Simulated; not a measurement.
# LiMgH (singlet): one geometry, many settings at angle Li1–Mg2–H3 = 102.8°, part 2 of 2

Gaussian basis; the settings change from run to run. Earlier steps stand in the parts before.

### 8 CISD/6-31G

in.yaml reads:

```yaml
crystal:
  periodic: [false, false, false]
  atoms:
    - {symbol: Li, position_ang: [1.331949, 0.000000, 1.753802]}
    - {symbol: Mg, position_ang: [-0.408613, 0.000000, -0.426562]}
    - {symbol: H, position_ang: [0.680868, 0.000000, -1.791331]}
basis:
  gaussian: {orbitals: 6-31G}
correlation: {active_space: {ras: {orbitals: [8, 0, 16], electrons: 16, max_holes: 2, max_particles: 2}, fixed_orbitals: true}}
output: {forces: true}
```

On the command line:

```sh
> dft run in.yaml --threads 1 --pin off --events-out ev --progress --plain --max-ram 2393MiB
```

Standard output:

```text
Functional definition: HF
  name "HF"
  cite "Fock, Z. Phys. 61, 126 (1930) doi:10.1007/BF01340294"
  parent pbe
  exchange = exact_x
  correlation = 0
290 factors; integrals over basis functions are off by at most 1.1e-4 eV
mean field evaluation 1: about -5647.4840 eV, gradient 6.8e0 eV
mean field evaluation 2: about -5647.5123 eV, gradient 6.9e0 eV
mean field evaluation 4: about -5647.9922 eV, gradient 4.8e-1 eV
mean field evaluation 8: about -5647.9962 eV, gradient 6.7e-4 eV
mean field -5647.99616581 eV, -207.5600307441 hartree, gradient 6.6e-6 eV, S^2 0.000000; 0 other end points of the search recorded, 0 dependent functions left out
reference -5647.99616581 eV, -207.5600307441 hartree; 8, 8 occupied and 16, 16 virtual orbitals, 290 factors
state -5649.26901599 eV, -207.6068071256 hartree
the calculation of the forces begins
Total energy: -5649.26901599 eV, -207.6068071256 hartree
Atom 0 at     1.331949     0.000000     1.753802 Å, force    -0.117448    -0.000000     0.363560 eV/Å
Atom 1 at    -0.408613     0.000000    -0.426562 Å, force     0.184844     0.000000     0.367889 eV/Å
Atom 2 at     0.680868     0.000000    -1.791331 Å, force    -0.067396    -0.000000    -0.731449 eV/Å
Dipole moment:     0.270910    -0.000000     0.586484 e Å
```

It took 1.3 s on 1 thread of Arm Neoverse V1, shared host.

From the report: 13,217 determinants.

### 9 BCCD on RHF/STO-3G

in.yaml reads:

```yaml
crystal:
  periodic: [false, false, false]
  atoms:
    - {symbol: Li, position_ang: [1.331949, 0.000000, 1.753802]}
    - {symbol: Mg, position_ang: [-0.408613, 0.000000, -0.426562]}
    - {symbol: H, position_ang: [0.680868, 0.000000, -1.791331]}
basis:
  gaussian: {orbitals: STO-3G}
magnetization: {spin_polarized: false}
correlation: {method: bccd, electrons: outside_noble_gas, diis_vectors: 4}
accuracy: high
```

Same command.

Standard output:

```text
Functional definition: HF
  name "HF"
  cite "Fock, Z. Phys. 61, 126 (1930) doi:10.1007/BF01340294"
  parent pbe
  exchange = exact_x
  correlation = 0
240 factors; integrals over basis functions are off by at most 6.8e-9 eV
mean field evaluation 1: about -5576.2820 eV, gradient 1.2e1 eV
mean field evaluation 2: about -5576.2988 eV, gradient 1.2e1 eV
mean field evaluation 4: about -5577.5253 eV, gradient 1.5e0 eV
mean field evaluation 8: about -5577.5551 eV, gradient 3.0e-3 eV
mean field evaluation 16: about -5577.3471 eV, gradient 3.6e0 eV
mean field evaluation 32: about -5573.6461 eV, gradient 1.1e1 eV
mean field -5577.55509877 eV, -204.9713692771 hartree, gradient 1.7e-8 eV, S^2 0.000000; 1 other end points of the search recorded, 0 dependent functions left out; unrestricted orbitals would lower it
6 core orbitals not correlated: weight in the atoms' cores, before any rotation towards them, 0.999 or more for the frozen orbitals, at most 0.001 for the correlated occupied ones
reference -5577.55509877 eV, -204.9713692771 hartree; 2, 2 occupied and 7, 7 virtual orbitals, 240 factors
second order -0.79648766 eV of doubles, -0.00000000 eV of singles
cycle   1  -1.06776987 eV  change   -2.7e-1 eV  update   7.9e-2
cycle   2  -1.27892349 eV  change   -2.1e-1 eV  update   4.6e-2
cycle   3  -1.31745606 eV  change   -3.9e-2 eV  update   2.3e-2
cycle   4  -1.32347203 eV  change   -6.0e-3 eV  update   1.2e-2
cycle   5  -1.32952307 eV  change   -6.1e-3 eV  update   5.1e-3
cycle   6  -1.32883253 eV  change    6.9e-4 eV  update   2.0e-3
cycle   7  -1.32911486 eV  change   -2.8e-4 eV  update   1.1e-3
cycle   8  -1.32924865 eV  change   -1.3e-4 eV  update   4.4e-4
cycle   9  -1.32946745 eV  change   -2.2e-4 eV  update   2.1e-4
cycle  10  -1.32951678 eV  change   -4.9e-5 eV  update   9.0e-5
cycle  11  -1.32954946 eV  change   -3.3e-5 eV  update   4.9e-5
cycle  12  -1.32955935 eV  change   -9.9e-6 eV  update   3.1e-5
cycle  13  -1.32956188 eV  change   -2.5e-6 eV  update   1.3e-5
cycle  14  -1.32956592 eV  change   -4.0e-6 eV  update   7.8e-6
cycle  15  -1.32956674 eV  change   -8.2e-7 eV  update   4.2e-6
cycle  16  -1.32956763 eV  change   -8.9e-7 eV  update   2.3e-6
cycle  17  -1.32956708 eV  change    5.5e-7 eV  update   1.4e-6
cycle  18  -1.32956711 eV  change   -3.3e-8 eV  update   7.1e-7
cycle  19  -1.32956727 eV  change   -1.6e-7 eV  update   4.0e-7
cycle  20  -1.32956738 eV  change   -1.1e-7 eV  update   1.9e-7
cycle  21  -1.32956744 eV  change   -5.3e-8 eV  update   1.0e-7
cycle  22  -1.32956744 eV  change    1.5e-9 eV  update   7.5e-8
cycle  23  -1.32956738 eV  change    5.3e-8 eV  update   5.8e-8
cycle  24  -1.32956736 eV  change    2.1e-8 eV  update   4.4e-8
cycle  25  -1.32956737 eV  change   -9.4e-9 eV  update   3.4e-8
cycle  26  -1.32956760 eV  change   -2.3e-7 eV  update   9.8e-8
cycle  27  -1.32956766 eV  change   -6.0e-8 eV  update   5.3e-8
cycle  28  -1.32956773 eV  change   -7.0e-8 eV  update   3.5e-8
cycle  29  -1.32956774 eV  change   -1.0e-8 eV  update   2.1e-8
cycle  30  -1.32956775 eV  change   -4.0e-9 eV  update   1.3e-8
cycle  31  -1.32956775 eV  change  -1.9e-10 eV  update   5.5e-9
cycle  32  -1.32956775 eV  change  -2.4e-10 eV  update   2.2e-9
cycle  33  -1.32956775 eV  change   2.9e-11 eV  update   1.1e-9
cycle  34  -1.32956775 eV  change  -8.3e-11 eV  update  4.6e-10
Total energy: -5578.88466652 eV, -205.0202299906 hartree
```

Run time: 0.24 s. Hardware: 1 thread of Arm Neoverse V1, shared host.

From the report: correlation -1.3296 eV; largest double amplitude 0.19.

### 10 CISD/def2-TZVP

in.yaml reads:

```yaml
crystal:
  periodic: [false, false, false]
  atoms:
    - {symbol: Li, position_ang: [1.331949, 0.000000, 1.753802]}
    - {symbol: Mg, position_ang: [-0.408613, 0.000000, -0.426562]}
    - {symbol: H, position_ang: [0.680868, 0.000000, -1.791331]}
basis:
  gaussian: {orbitals: def2-TZVP}
hamiltonian: {pseudopotentials: {relativity: scalar}}
correlation: {active_space: {ras: {orbitals: [7, 0, 44], electrons: 14, max_holes: 2, max_particles: 2}, fixed_orbitals: true}}
```

The command is unchanged.

Standard output:

```text
Functional definition: HF
  name "HF"
  cite "Fock, Z. Phys. 61, 126 (1930) doi:10.1007/BF01340294"
  parent pbe
  exchange = exact_x
  correlation = 0
482 factors; integrals over basis functions are off by at most 7.1e-4 eV
mean field evaluation 1: about -5655.6898 eV, gradient 8.2e0 eV
mean field evaluation 2: about -5655.6895 eV, gradient 8.2e0 eV
mean field evaluation 4: about -5656.1827 eV, gradient 6.5e-1 eV
mean field evaluation 8: about -5656.1887 eV, gradient 1.3e-3 eV
mean field -5656.18868807 eV, -207.8611003842 hartree, gradient 1.1e-6 eV, S^2 0.000000; 0 other end points of the search recorded, 0 dependent functions left out
reference -5656.18868807 eV, -207.8611003842 hartree; 8, 8 occupied and 44, 44 virtual orbitals, 482 factors
state -5662.92816864 eV, -208.1087717270 hartree
Total energy: -5662.92816864 eV, -208.1087717270 hartree
Relativity: scalar
```

It took 2.2 s on 1 thread of Arm Neoverse V1, shared host.

From the report: 73,007 determinants.

### 11 All runs side by side

```tsv
level	correlated	functions	energy (eV)	time
CCSD(T) on UHF/6-31G*	outside noble gas	36	-5649.7020	1 s
CCSD(T)/STO-3G (on r2SCAN orbitals)	valence	15	-5579.4452	2 s
BCCD on RHF/def2-SVP	all	32	-5648.3237	0.6 s
CASSCF(4,8)/cc-pVDZ (excited root 2 of an average)		37	-5647.3110	1.9 s
BCCD(T) on RHF/6-31G	valence	24	-5649.3386	1.5 s
BCCD(T) on UHF/6-31++G**	outside noble gas	48	-5649.9111	5.5 s
CISD/6-31G	all	24	-5649.2690	1.3 s
BCCD on RHF/STO-3G	outside noble gas	15	-5578.8847	0.24 s
CISD/def2-TZVP (relativity set)	valence	52	-5662.9282	2.2 s
```

### 12 Outcome

The summary covers parts 1 to 2.

| quantity | value |
| --- | --- |
| runs | 9 |
| quickest | BCCD on RHF/STO-3G, 0.24 s |
| slowest | BCCD(T) on UHF/6-31++G**, 5.5 s |

In words: Total energies in different bases, with other cores or another treatment of relativity can't be set against each other. BCCD(T) on UHF/6-31++G** took 23 times as long as BCCD on RHF/STO-3G; the jobs differ in more than the method.
